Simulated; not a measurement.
Data sheet: Cr (DFT)

Cr:
```xyz
1
Lattice="-1.3942 1.3942 1.3942 1.3942 -1.3942 1.3942 1.3942 1.3942 -1.3942" Properties=species:S:1:pos:R:3 pbc="T T T"
Cr     0.0000     0.0000     0.0000
```

Space group Im-3m (No. 229), bcc (W type); conventional cell a = 2.788 Å, b = 2.788 Å, c = 2.788 Å, α = 90.00°, β = 90.00°, γ = 90.00°.

Method: LDA (plane waves, PAW). Geometry: relaxed at this level of theory. Other levels are named where they apply.

Cell and energy:

```yaml
volume_per_atom: 10.84 Å³
density: 7.97 g/cm³
```

Electronic structure:

```yaml
electronic_character: metallic (no gap)
Density of states at the Fermi level: 0.65 states/eV per atom (mean over ±0.08 eV)
```

Magnetism:

```yaml
magnetic_order: non-magnetic (starting moments vanished)
```

Measured values beside these (the calculation is for a static lattice, so differences also hold thermal and zero-point effects unless the basis says static lattice):

```tsv
quantity	measured	LDA	basis and source
a (Å)	2.877	2.788	static lattice; 0 K; corrected for temperature and zero-point phonon effects; as given in H. Levämäki, M. P. J. Punkkinen, K. Kokko et al., Physical Review B (2014), arXiv:1402.3671
```

The LDA relaxation kept the symmetry of its start. The workflow began spin-polarised and lost its moments. Textbook magnetic order: a spin-density-wave antiferromagnet.

Potentials: the later of the program's two PAW sets.
